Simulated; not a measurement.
# C4H6F2: a spread of methods and bases, part 2 of 2

Gaussian basis; the settings change from run to run.

### Step 7. RPBE/6-31++G**

Options: atoms shaken by 0.03 Å, D4 dispersion.

in.yaml reads:

```yaml
crystal:
  periodic: [false, false, false]
  atoms:
    - {symbol: C, position_ang: [-1.381260, -0.402670, -1.303383]}
    - {symbol: C, position_ang: [-0.336323, 0.242344, -0.541833]}
    - {symbol: C, position_ang: [0.285454, -0.287551, 0.435312]}
    - {symbol: C, position_ang: [1.420311, 0.382150, 1.278506]}
    - {symbol: F, position_ang: [1.116323, 0.418578, 2.582375]}
    - {symbol: F, position_ang: [1.596138, 1.649207, 0.860608]}
    - {symbol: H, position_ang: [-1.130006, -0.501155, -2.354635]}
    - {symbol: H, position_ang: [-2.333453, 0.158988, -1.237438]}
    - {symbol: H, position_ang: [-1.646038, -1.398475, -0.940843]}
    - {symbol: H, position_ang: [-0.025766, 1.280315, -0.862098]}
    - {symbol: H, position_ang: [0.109445, -1.245416, 0.864984]}
    - {symbol: H, position_ang: [2.482001, -0.178219, 1.229320]}
basis:
  gaussian: {orbitals: "6-31++G**"}
hamiltonian: {xc: {name: RPBE}, dispersion: d4}
```

Run with:

```sh
$ dft run in.yaml --threads 4 --pin off --events-out ev --progress --plain --max-ram 10444MiB
```

Standard output:

```text
Functional definition: RPBE
  name "RPBE"
  cite "Hammer, Hansen & Nørskov, Phys. Rev. B 59, 7413 (1999) doi:10.1103/PhysRevB.59.7413"
  cite "Perdew, Burke & Ernzerhof, Phys. Rev. Lett. 77, 3865 (1996) doi:10.1103/PhysRevLett.77.3865"
  parameter kappa = 0.804
  parameter beta = 0.06672455060314922
  exchange = rpbe_x(kappa = kappa, mu = beta*pi^2/3)
  correlation = pbe_c(beta = beta)
1448 factors; their error is unknown
mean field evaluation 1: about -9664.9629 eV, gradient 7.5e1 eV
mean field evaluation 2: about -9637.9393 eV, gradient 1.2e2 eV
mean field evaluation 4: about -9678.3603 eV, gradient 1.5e1 eV
mean field evaluation 8: about -9678.9259 eV, gradient 2.8e-1 eV
mean field evaluation 16: about -9678.8337 eV, gradient 8.6e-4 eV
mean field -9678.83367243 eV, -355.6905769126 hartree, gradient 6.4e-5 eV, S^2 0.000000; 0 other end points of the search recorded, 0 dependent functions left out
reference -9678.83375908 eV, -355.6905800971 hartree; 24, 24 occupied and 126, 126 virtual orbitals, 1448 factors
Total energy: -9679.65712600 eV, -355.7208382731 hartree
```

It took 1.6 s on 4 threads of Arm Neoverse V1, shared host.

### Step 8. PBEsol/STO-3G

Options: atoms shaken by 0.15 Å.

in.yaml reads:

```yaml
crystal:
  periodic: [false, false, false]
  atoms:
    - {symbol: C, position_ang: [-1.588810, -0.526643, -1.089952]}
    - {symbol: C, position_ang: [-0.133866, 0.242621, -0.385023]}
    - {symbol: C, position_ang: [0.274390, -0.267122, 0.435973]}
    - {symbol: C, position_ang: [1.516131, 0.373498, 1.339048]}
    - {symbol: F, position_ang: [1.340302, 0.322885, 2.574367]}
    - {symbol: F, position_ang: [1.570425, 1.881003, 0.815416]}
    - {symbol: H, position_ang: [-0.848116, -0.275343, -2.371611]}
    - {symbol: H, position_ang: [-2.222247, -0.054348, -1.375718]}
    - {symbol: H, position_ang: [-1.498821, -1.240022, -0.946697]}
    - {symbol: H, position_ang: [-0.028309, 1.205157, -0.917794]}
    - {symbol: H, position_ang: [0.082098, -1.306664, 0.840421]}
    - {symbol: H, position_ang: [2.429813, 0.089482, 1.059069]}
basis:
  gaussian: {orbitals: STO-3G}
hamiltonian: {xc: {name: PBEsol}}
```

Same command.

Standard output:

```text
Functional definition: PBEsol
  name "PBEsol"
  cite "Perdew et al., Phys. Rev. Lett. 100, 136406 (2008) doi:10.1103/PhysRevLett.100.136406"
  cite "Perdew, Burke & Ernzerhof, Phys. Rev. Lett. 77, 3865 (1996) doi:10.1103/PhysRevLett.77.3865"
  parent pbesol
  exchange = pbesol_x
  correlation = pbesol_c
510 factors; integrals over basis functions are off by at most 3.7e-5 eV
mean field evaluation 1: about -9483.7121 eV, gradient 2.2e1 eV
mean field evaluation 2: about -9476.2294 eV, gradient 5.4e1 eV
mean field evaluation 4: about -9485.4437 eV, gradient 2.4e0 eV
mean field evaluation 8: about -9485.3079 eV, gradient 1.1e-1 eV
mean field evaluation 16: about -9485.3079 eV, gradient 1.1e-5 eV
mean field -9485.30790889 eV, -348.5786362791 hartree, gradient 1.1e-5 eV, S^2 0.000000; 0 other end points of the search recorded, 0 dependent functions left out
reference -9485.30793051 eV, -348.5786370737 hartree; 24, 24 occupied and 12, 12 virtual orbitals, 510 factors
Total energy: -9485.30793051 eV, -348.5786370737 hartree
```

Wall time 0.45 s (4 threads of Arm Neoverse V1, shared host).

### Step 9. B3LYP5/def2-SVP

This run has atoms shaken by 0.15 Å, relativity set to none, high accuracy.

in.yaml reads:

```yaml
crystal:
  periodic: [false, false, false]
  atoms:
    - {symbol: C, position_ang: [-1.420672, -0.446738, -1.304513]}
    - {symbol: C, position_ang: [-0.278938, 0.072662, -0.668970]}
    - {symbol: C, position_ang: [0.275102, -0.598822, 0.419276]}
    - {symbol: C, position_ang: [1.656170, 0.563784, 0.873882]}
    - {symbol: F, position_ang: [0.890570, 0.603416, 2.534110]}
    - {symbol: F, position_ang: [1.907766, 1.764478, 0.770037]}
    - {symbol: H, position_ang: [-1.256445, -0.766690, -2.434555]}
    - {symbol: H, position_ang: [-2.205644, 0.103624, -1.225236]}
    - {symbol: H, position_ang: [-1.535873, -1.805586, -0.735781]}
    - {symbol: H, position_ang: [0.037209, 0.965655, -0.771243]}
    - {symbol: H, position_ang: [-0.080417, -1.245657, 0.759199]}
    - {symbol: H, position_ang: [2.485351, -0.030136, 1.056495]}
basis:
  gaussian: {orbitals: def2-SVP}
hamiltonian: {xc: {name: B3LYP5}, pseudopotentials: {relativity: none}}
accuracy: high
output: {forces: true}
```

Launched as before.

Standard output (excerpt; [...] marks lines left out):

```text
Functional definition: B3LYP5
  name "B3LYP5"
  cite "Stephens, Devlin, Chabalowski & Frisch, J. Phys. Chem. 98, 11623 (1994) doi:10.1021/j100096a001"
  cite "Becke, Phys. Rev. A 38, 3098 (1988) doi:10.1103/PhysRevA.38.3098"
  cite "Lee, Yang & Parr, Phys. Rev. B 37, 785 (1988) doi:10.1103/PhysRevB.37.785"
  cite "Vosko, Wilk & Nusair, Can. J. Phys. 58, 1200 (1980) doi:10.1139/p80-159"
[...]
2734 factors; integrals over basis functions are off by at most 1.2e-8 eV
[...]
mean field -9657.59943522 eV, -354.9102330884 hartree, gradient 7.6e-8 eV, S^2 0.000000; 0 other end points of the search recorded, 0 dependent functions left out
[...]
reference -9657.59947685 eV, -354.9102346183 hartree; 24, 24 occupied and 90, 90 virtual orbitals, 2734 factors
Total energy: -9657.59947685 eV, -354.9102346183 hartree
[...]
Atom 2 at     0.275102    -0.598822     0.419276 Å, force    11.539065    25.372151   -13.861823 eV/Å
Atom 3 at     1.656170     0.563784     0.873882 Å, force    -6.110295    -6.430835     6.030417 eV/Å
Atom 4 at     0.890570     0.603416     2.534110 Å, force     1.735301    -0.304339    -2.688717 eV/Å
Atom 5 at     1.907766     1.764478     0.770037 Å, force    -0.237196     3.544237    -2.164801 eV/Å
Atom 6 at    -1.256445    -0.766690    -2.434555 Å, force    -0.312457     0.829609     1.873919 eV/Å
Atom 7 at    -2.205644     0.103624    -1.225236 Å, force    -6.053623     3.578403     0.573198 eV/Å
Atom 8 at    -1.535873    -1.805586    -0.735781 Å, force    -0.340205     4.064706    -1.645809 eV/Å
Atom 9 at     0.037209     0.965655    -0.771243 Å, force     2.442943     6.946602    -1.750181 eV/Å
Atom 10 at    -0.080417    -1.245657     0.759199 Å, force    -8.939913   -19.055956    10.829601 eV/Å
Atom 11 at     2.485351    -0.030136     1.056495 Å, force     2.303671    -1.185841     0.368306 eV/Å
Dipole moment:     0.105060    -0.118396    -0.766713 e Å
```

Run time: 4.5 s. Hardware: 4 threads of Arm Neoverse V1, shared host; peak memory 0.49 GiB.

Largest force 31.130 eV/Å, dipole 3.76 D.

### Step 10. SVWN5/def2-SVP

Options: coordinates scaled by 1.25, density fitting with def2-universal-jkfit.

in.yaml reads:

```yaml
crystal:
  periodic: [false, false, false]
  atoms:
    - {symbol: C, position_ang: [-1.748490, -0.537058, -1.620699]}
    - {symbol: C, position_ang: [-0.386641, 0.289560, -0.663378]}
    - {symbol: C, position_ang: [0.401125, -0.381350, 0.629766]}
    - {symbol: C, position_ang: [1.762277, 0.464479, 1.572718]}
    - {symbol: F, position_ang: [1.368774, 0.524097, 3.232078]}
    - {symbol: F, position_ang: [1.994530, 2.061275, 1.053594]}
    - {symbol: H, position_ang: [-1.410802, -0.655233, -2.941000]}
    - {symbol: H, position_ang: [-2.891268, 0.213384, -1.577184]}
    - {symbol: H, position_ang: [-2.030119, -1.779440, -1.133616]}
    - {symbol: H, position_ang: [-0.023535, 1.536494, -1.062521]}
    - {symbol: H, position_ang: [0.092343, -1.625645, 1.078441]}
    - {symbol: H, position_ang: [2.968305, -0.179563, 1.474300]}
basis:
  gaussian: {orbitals: def2-SVP, fitting: {mean_field: def2-universal-jkfit}}
hamiltonian: {xc: {name: SVWN5}}
output: {forces: true}
```

Same command.

Standard output (excerpt; [...] marks lines left out):

```text
Functional definition: SVWN5
  name "SVWN5"
  cite "Dirac, Proc. Camb. Phil. Soc. 26, 376 (1930) doi:10.1017/S0305004100016108"
  cite "Slater, Phys. Rev. 81, 385 (1951) doi:10.1103/PhysRev.81.385"
  cite "Vosko, Wilk & Nusair, Can. J. Phys. 58, 1200 (1980) doi:10.1139/p80-159"
[...]
562 factors; integrals over basis functions are off by at most 4.0e-1 eV
[...]
mean field -9586.15808732 eV, -352.2848119776 hartree, gradient 8.0e-5 eV, S^2 0.000000; 0 other end points of the search recorded, 0 dependent functions left out
[...]
reference -9586.15811760 eV, -352.2848130906 hartree; 24, 24 occupied and 90, 90 virtual orbitals, 562 factors
Total energy: -9586.15811760 eV, -352.2848130906 hartree
Atom 0 at    -1.748490    -0.537058    -1.620699 Å, force     0.018465    -0.076287     0.008960 eV/Å
Atom 1 at    -0.386641     0.289560    -0.663378 Å, force     1.746577    -1.162298     2.760841 eV/Å
Atom 2 at     0.401125    -0.381350     0.629766 Å, force    -1.656229     1.550761    -2.587751 eV/Å
Atom 3 at     1.762277     0.464479     1.572718 Å, force    -0.395133     1.003722     0.449147 eV/Å
Atom 4 at     1.368774     0.524097     3.232078 Å, force     1.254776    -0.168780    -5.586436 eV/Å
Atom 5 at     1.994530     2.061275     1.053594 Å, force    -0.957310    -5.517639     1.729746 eV/Å
Atom 6 at    -1.410802    -0.655233    -2.941000 Å, force    -0.850397     0.424005     4.118260 eV/Å
Atom 7 at    -2.891268     0.213384    -1.577184 Å, force     3.624856    -2.185308     0.020546 eV/Å
Atom 8 at    -2.030119    -1.779440    -1.133616 Å, force     0.999573     3.895918    -1.398768 eV/Å
Atom 9 at    -0.023535     1.536494    -1.062521 Å, force    -1.094644    -3.971284     1.379575 eV/Å
Atom 10 at     0.092343    -1.625645     1.078441 Å, force     1.026833     4.023077    -1.348097 eV/Å
Atom 11 at     2.968305    -0.179563     1.474300 Å, force    -3.717367     2.184113     0.453976 eV/Å
Dipole moment:    -0.212222    -0.547837    -0.624112 e Å
```

Run time: 0.55 s. Hardware: 4 threads of Arm Neoverse V1, shared host.

Largest force 5.861 eV/Å, dipole 4.12 D.

### Step 11. The runs in one table

| level | charge | multiplicity | geometry | functions | energy (eV) | time |
| --- | --- | --- | --- | --- | --- | --- |
| rPW86-PBE/def2-TZVPP | 0 | 1 | relaxed | 270 | -9696.869 | 33 s |
| r2SCAN0/cc-pVTZ-DK | 0 | 1 | shaken | 264 | -9682.784 | 4.8 s |
| BCCD(T)/def2-mTZVP | 0 | 1 | relaxed | 132 | -9658.242 | 20 s |
| SPW92/ANO-RCC-VTZP | 0 | 3 | relaxed, point charge | 264 | -9611.053 | 8.5 s |
| BHLYP/def2-mTZVP | 1 | 2 | shaken | 132 | -9661.668 | 3.4 s |
| RPBE/6-31++G** | 0 | 1 | shaken | 150 | -9679.657 | 1.6 s |
| PBEsol/STO-3G | 0 | 1 | shaken | 36 | -9485.308 | 0.45 s |
| B3LYP5/def2-SVP | 0 | 1 | shaken | 114 | -9657.599 | 4.5 s |
| SVWN5/def2-SVP | 0 | 1 | scaled | 114 | -9586.158 | 0.55 s |

### Step 12. What came out

This closing draws on all 2 parts.

```
                                         quantity                       value
                                             runs                           9
                                         quickest       PBEsol/STO-3G, 0.45 s
                                          slowest  rPW86-PBE/def2-TZVPP, 33 s
spread of total energies, same state and geometry                     38.6 eV
```

What this shows: Run time spans a factor of 72, from PBEsol/STO-3G to rPW86-PBE/def2-TZVPP. The jobs differ in tasks and options as well as level. At the PBE0-D4/def2-TZVP geometry and in the same state, runs without warnings or point charges leave forces up to 1.19 eV/Å (rPW86-PBE/def2-TZVPP), against 31.1 eV/Å where the atoms were moved.
